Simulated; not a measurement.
# BHO (singlet): the correlation ladder at distance B1–O2 = 1.137 Å, 6-31G

Aim: climb from Hartree-Fock through coupled cluster and multireference methods for BHO (singlet) at one geometry and basis, and see what each rung misses.

Program: an electronic-structure code, Gaussian basis. Level of theory: 6-31G, core rule «outside noble gas», up to 2 orbitals frozen. These are calculated values, not measurements.

To be run: UHF; CCSD(T) on RHF; BCCD(T) on RHF; CISD; CCSDT(Q) on RHF; CISDTQ; CCSDTQ on RHF; CASSCF and MRCISD+Q, 2 electrons in 2 orbitals; CASSCF and NEVPT2, 2 electrons in 2 orbitals; CASSCF and MRCISD+Q, 10 electrons in 9 orbitals; CASSCF and NEVPT2, 10 electrons in 9 orbitals; Full CI.

24 further runs of the same task are left out: 8 for a known fault of the program, 13 that didn't finish, 3 set aside as unsound or not needed. Runs told in other sessions of the task aren't counted.

### Step 1. The system

The geometry derives from a PBE0/def2-TZVP stationary point (not a proven minimum). One bond is set to the value named and the two fragments are kept rigid.

3 atoms, charge 0, spin multiplicity 1.

Atoms are counted from 1 here; the program's logs count them from 0.

Bond lengths: B1–O2 1.137 Å, O2–H3 0.952 Å. Angles: B1–O2–H3 180.0°.

In the tables R marks a restricted determinant and U an unrestricted one; 'valence' is the active space of 10 electrons in 9 orbitals; 'pair' is the active space of 2 electrons in 2 orbitals; energies count from the table's Hartree-Fock row.

### Step 2. UHF

File in.yaml:

```yaml
crystal:
  periodic: [false, false, false]
  atoms:
    - {symbol: B, position_ang: [0.000000, 0.000000, 1.075412]}
    - {symbol: O, position_ang: [0.000000, 0.000000, -0.061588]}
    - {symbol: H, position_ang: [0.000000, 0.000000, -1.013823]}
basis:
  gaussian: {orbitals: 6-31G}
magnetization: {spin_polarized: true, initial_magnetization: 0}
hamiltonian: {xc: hf}
output: {orbitals: {seedname: orbitals}}
```

Started as:

```bash
$ dft run in.yaml --threads 1 --pin off --events-out ev --progress --plain --max-ram 2393MiB
```

Standard output:

```text
Functional definition: HF
  name "HF"
  cite "Fock, Z. Phys. 61, 126 (1930) doi:10.1007/BF01340294"
  parent pbe
  exchange = exact_x
  correlation = 0
233 factors; integrals over basis functions are off by at most 2.4e-4 eV
mean field evaluation 1: about -2720.5512 eV, gradient 1.7e1 eV
mean field evaluation 2: about -2720.5539 eV, gradient 1.7e1 eV
mean field evaluation 4: about -2721.6629 eV, gradient 1.1e0 eV
mean field evaluation 8: about -2721.6717 eV, gradient 5.4e-4 eV
mean field evaluation 16: about -2721.6202 eV, gradient 6.5e-1 eV
mean field evaluation 32: about -2721.6714 eV, gradient 1.6e-1 eV
mean field -2721.67172311 eV, -100.0195910089 hartree, gradient 1.4e-5 eV, S^2 0.000000; 0 other end points of the search recorded, 0 dependent functions left out
reference -2721.67172311 eV, -100.0195910089 hartree; 7, 7 occupied and 13, 13 virtual orbitals, 233 factors
Total energy: -2721.67172311 eV, -100.0195910089 hartree
```

It took 0.12 s on 1 thread of Intel Xeon at 2.60GHz, shared host.

From the report: ⟨S²⟩ of the determinant 0.000 (pure singlet: 0.00).

The unrestricted search falls back on the restricted solution.

### Step 3. CCSD(T) on RHF

in.yaml, as its differences from that of step 2:

```diff
@@ -8,4 +8,3 @@
   gaussian: {orbitals: 6-31G}
-magnetization: {spin_polarized: true, initial_magnetization: 0}
-hamiltonian: {xc: hf}
-output: {orbitals: {seedname: orbitals}}
+magnetization: {spin_polarized: false}
+correlation: {method: ccsd_t, electrons: outside_noble_gas}
```

The command is unchanged.

Standard output, shortened:

```text
Functional definition: HF
  name "HF"
  cite "Fock, Z. Phys. 61, 126 (1930) doi:10.1007/BF01340294"
  parent pbe
[...]
233 factors; integrals over basis functions are off by at most 2.4e-4 eV
[...]
mean field -2721.67172311 eV, -100.0195910089 hartree, gradient 2.8e-6 eV, S^2 0.000000; 0 other end points of the search recorded, 0 dependent functions left out
2 core orbitals not correlated: weight in the atoms' cores, before any rotation towards them, 1.000 or more for the frozen orbitals, at most 0.000 for the correlated occupied ones
reference -2721.67172311 eV, -100.0195910089 hartree; 5, 5 occupied and 13, 13 virtual orbitals, 233 factors
second order -4.29589935 eV of doubles, -0.00000000 eV of singles
cycle   1  -4.40599673 eV  change   -1.1e-1 eV  update   7.3e-2
[...]
cycle   9  -4.67324026 eV  change   -2.1e-6 eV  update   5.7e-6
perturbative correction -0.10619373 eV, -0.0039025478 hartree
Total energy: -2726.45115710 eV, -100.1952319685 hartree
```

It took 0.18 s on 1 thread of Intel Xeon at 2.60GHz, shared host.

From the report: correlation -4.7794 eV; T1 0.016; largest double amplitude 0.11.

### Step 4. BCCD(T) on RHF

in.yaml, as its differences from that of step 3:

```diff
@@ -9,2 +9,2 @@
 magnetization: {spin_polarized: false}
-correlation: {method: ccsd_t, electrons: outside_noble_gas}
+correlation: {method: bccd_t, electrons: outside_noble_gas}
```

The command is unchanged.

Standard output, shortened:

```text
Functional definition: HF
  name "HF"
  cite "Fock, Z. Phys. 61, 126 (1930) doi:10.1007/BF01340294"
  parent pbe
[...]
233 factors; integrals over basis functions are off by at most 2.4e-4 eV
[...]
mean field -2721.67172311 eV, -100.0195910089 hartree, gradient 2.8e-6 eV, S^2 0.000000; 0 other end points of the search recorded, 0 dependent functions left out
2 core orbitals not correlated: weight in the atoms' cores, before any rotation towards them, 1.000 or more for the frozen orbitals, at most 0.000 for the correlated occupied ones
reference -2721.67172311 eV, -100.0195910089 hartree; 5, 5 occupied and 13, 13 virtual orbitals, 233 factors
second order -4.29589935 eV of doubles, -0.00000000 eV of singles
cycle   1  -4.40631021 eV  change   -1.1e-1 eV  update   7.3e-2
[...]
cycle  10  -4.65968605 eV  change    2.8e-6 eV  update   2.2e-6
perturbative correction -0.12345356 eV, -0.0045368347 hartree
Total energy: -2726.45486272 eV, -100.1953681475 hartree
```

It took 0.24 s on 1 thread of Intel Xeon at 2.60GHz, shared host.

From the report: correlation -4.7831 eV; largest double amplitude 0.11.

### Step 5. CISD

in.yaml, as its differences from that of step 4:

```diff
@@ -8,3 +8,2 @@
   gaussian: {orbitals: 6-31G}
-magnetization: {spin_polarized: false}
-correlation: {method: bccd_t, electrons: outside_noble_gas}
+correlation: {active_space: {ras: {orbitals: [5, 0, 13], electrons: 10, max_holes: 2, max_particles: 2}, fixed_orbitals: true}}
```

Same command.

Standard output:

```text
Functional definition: HF
  name "HF"
  cite "Fock, Z. Phys. 61, 126 (1930) doi:10.1007/BF01340294"
  parent pbe
  exchange = exact_x
  correlation = 0
233 factors; integrals over basis functions are off by at most 2.4e-4 eV
mean field evaluation 1: about -2720.5512 eV, gradient 2.5e1 eV
mean field evaluation 2: about -2720.5539 eV, gradient 2.5e1 eV
mean field evaluation 4: about -2721.6629 eV, gradient 1.6e0 eV
mean field evaluation 8: about -2721.6717 eV, gradient 5.6e-4 eV
mean field -2721.67172311 eV, -100.0195910089 hartree, gradient 2.8e-6 eV, S^2 0.000000; 0 other end points of the search recorded, 0 dependent functions left out
reference -2721.67172311 eV, -100.0195910089 hartree; 7, 7 occupied and 13, 13 virtual orbitals, 233 factors
state -2726.06632650 eV, -100.1810897046 hartree
Total energy: -2726.06632650 eV, -100.1810897046 hartree
```

Run time: 0.42 s. Hardware: 1 thread of Intel Xeon at 2.60GHz, shared host.

From the report: 1,764 determinants.

### Step 6. CCSDT(Q) on RHF

in.yaml, as its differences from that of step 5:

```diff
@@ -8,2 +8,3 @@
   gaussian: {orbitals: 6-31G}
-correlation: {active_space: {ras: {orbitals: [5, 0, 13], electrons: 10, max_holes: 2, max_particles: 2}, fixed_orbitals: true}}
+magnetization: {spin_polarized: false}
+correlation: {method: ccsdt_q, electrons: outside_noble_gas}
```

Launched as before.

Standard output, shortened:

```text
Functional definition: HF
  name "HF"
  cite "Fock, Z. Phys. 61, 126 (1930) doi:10.1007/BF01340294"
  parent pbe
[...]
388 factors; integrals over basis functions are off by at most 7.6e-8 eV
[...]
mean field -2721.67179144 eV, -100.0195935200 hartree, gradient 2.8e-6 eV, S^2 0.000000; 0 other end points of the search recorded, 0 dependent functions left out
2 core orbitals not correlated: weight in the atoms' cores, before any rotation towards them, 1.000 or more for the frozen orbitals, at most 0.000 for the correlated occupied ones
reference -2721.67179144 eV, -100.0195935200 hartree; 5, 5 occupied and 13, 13 virtual orbitals, 388 factors
second order -4.29596911 eV of doubles, -0.00000000 eV of singles
cycle   1  -4.40604435 eV  change   -1.1e-1 eV  update   7.9e-2
[...]
cycle  12  -4.78763439 eV  change    1.0e-6 eV  update   8.2e-7
perturbative correction -0.01385164 eV, -0.0005090384 hartree
Total energy: -2726.47327747 eV, -100.1960448771 hartree
```

Run time: 0.75 s. Hardware: 1 thread of Intel Xeon at 2.60GHz, shared host.

From the report: correlation -4.8015 eV; T1 0.015; largest double amplitude 0.12.

### Step 7. CISDTQ

in.yaml, as its differences from that of step 6:

```diff
@@ -8,3 +8,2 @@
   gaussian: {orbitals: 6-31G}
-magnetization: {spin_polarized: false}
-correlation: {method: ccsdt_q, electrons: outside_noble_gas}
+correlation: {active_space: {ras: {orbitals: [5, 0, 13], electrons: 10, max_holes: 4, max_particles: 4}, fixed_orbitals: true}}
```

Launched as before.

Standard output:

```text
Functional definition: HF
  name "HF"
  cite "Fock, Z. Phys. 61, 126 (1930) doi:10.1007/BF01340294"
  parent pbe
  exchange = exact_x
  correlation = 0
233 factors; integrals over basis functions are off by at most 2.4e-4 eV
mean field evaluation 1: about -2720.5512 eV, gradient 2.5e1 eV
mean field evaluation 2: about -2720.5539 eV, gradient 2.5e1 eV
mean field evaluation 4: about -2721.6629 eV, gradient 1.6e0 eV
mean field evaluation 8: about -2721.6717 eV, gradient 5.6e-4 eV
mean field -2721.67172311 eV, -100.0195910089 hartree, gradient 2.8e-6 eV, S^2 0.000000; 0 other end points of the search recorded, 0 dependent functions left out
reference -2721.67172311 eV, -100.0195910089 hartree; 7, 7 occupied and 13, 13 virtual orbitals, 233 factors
state -2726.45418153 eV, -100.1953431141 hartree
Total energy: -2726.45418153 eV, -100.1953431141 hartree
```

It took 2.2 s on 1 thread of Intel Xeon at 2.60GHz, shared host.

From the report: 276,306 determinants.

### Step 8. CCSDTQ on RHF

in.yaml, as its differences from that of step 7:

```diff
@@ -8,2 +8,3 @@
   gaussian: {orbitals: 6-31G}
-correlation: {active_space: {ras: {orbitals: [5, 0, 13], electrons: 10, max_holes: 4, max_particles: 4}, fixed_orbitals: true}}
+magnetization: {spin_polarized: false}
+correlation: {method: ccsdtq, electrons: outside_noble_gas}
```

The command is unchanged.

Standard output, shortened:

```text
Functional definition: HF
  name "HF"
  cite "Fock, Z. Phys. 61, 126 (1930) doi:10.1007/BF01340294"
  parent pbe
[...]
388 factors; integrals over basis functions are off by at most 7.6e-8 eV
[...]
mean field -2721.67179144 eV, -100.0195935200 hartree, gradient 2.8e-6 eV, S^2 0.000000; 0 other end points of the search recorded, 0 dependent functions left out
2 core orbitals not correlated: weight in the atoms' cores, before any rotation towards them, 1.000 or more for the frozen orbitals, at most 0.000 for the correlated occupied ones
reference -2721.67179144 eV, -100.0195935200 hartree; 5, 5 occupied and 13, 13 virtual orbitals, 388 factors
second order -4.29596911 eV of doubles, -0.00000000 eV of singles
cycle   1  -4.40604398 eV  change   -1.1e-1 eV  update   7.9e-2
[...]
cycle  14  -4.80091798 eV  change    5.3e-7 eV  update   2.2e-7
Total energy: -2726.47270942 eV, -100.1960240017 hartree
```

Wall time 7.5 s (1 thread of Intel Xeon at 2.60GHz, shared host).

From the report: correlation -4.8009 eV; T1 0.015; largest double amplitude 0.12.

### Step 9. CASSCF and MRCISD+Q, 2 electrons in 2 orbitals

in.yaml, as its differences from that of step 8:

```diff
@@ -8,3 +8,2 @@
   gaussian: {orbitals: 6-31G}
-magnetization: {spin_polarized: false}
-correlation: {method: ccsdtq, electrons: outside_noble_gas}
+correlation: {method: fic_mrcisd_q, electrons: outside_noble_gas, active_space: {window: {electrons: 2, orbitals: 2}}}
```

The command is unchanged.

Standard output, shortened:

```text
Functional definition: HF
  name "HF"
  cite "Fock, Z. Phys. 61, 126 (1930) doi:10.1007/BF01340294"
  parent pbe
[...]
233 factors; integrals over basis functions are off by at most 2.4e-4 eV
[...]
mean field -2721.67172311 eV, -100.0195910089 hartree, gradient 2.8e-6 eV, S^2 0.000000; 0 other end points of the search recorded, 0 dependent functions left out
reference -2721.67172311 eV, -100.0195910089 hartree; 7, 7 occupied and 13, 13 virtual orbitals, 233 factors
state -2722.17328580 eV, -100.0380230978 hartree
contracted CI cycle   1: correlation 0.00000000 eV, 0.0000000000 hartree, residual 1.84e1 eV
contracted CI cycle   2: correlation -3.70589510 eV, -0.1361891332 hartree, residual 3.59e0 eV
contracted CI cycle   3: correlation -3.93224141 eV, -0.1445072066 hartree, residual 1.09e0 eV
contracted CI cycle   4: correlation -3.95152416 eV, -0.1452158344 hartree, residual 3.16e-1 eV
[...]
contracted CI cycle   2: correlation -3.88224980 eV, -0.1426700488 hartree, residual 3.29e0 eV
contracted CI cycle   3: correlation -4.09569496 eV, -0.1505140136 hartree, residual 1.28e0 eV
contracted CI cycle   4: correlation -4.12523015 eV, -0.1515994119 hartree, residual 4.58e-1 eV
contracted CI cycle   5: correlation -4.12980743 eV, -0.1517676238 hartree, residual 1.63e-1 eV
contracted CI cycle   6: correlation -4.13030129 eV, -0.1517857730 hartree, residual 4.97e-2 eV
contracted CI cycle   7: correlation -4.13034340 eV, -0.1517873204 hartree, residual 1.26e-2 eV
contracted CI cycle   8: correlation -4.13034615 eV, -0.1517874214 hartree, residual 3.12e-3 eV
contracted CI cycle   9: correlation -4.13034633 eV, -0.1517874281 hartree, residual 9.24e-4 eV
state -2722.00323114 eV, -100.0317737042 hartree; corrected -2726.39096927 eV, -100.1930201065 hartree
state -2722.17328580 eV, -100.0380230978 hartree; corrected -2726.40479810 eV, -100.1935283065 hartree
[...]
Total energy: -2726.40479810 eV, -100.1935283065 hartree
```

Wall time 0.75 s (1 thread of Intel Xeon at 2.60GHz, shared host).

From the report: 4 determinants; active occupations 1.98, 0.02.

(Continued in part 2 of 2.)
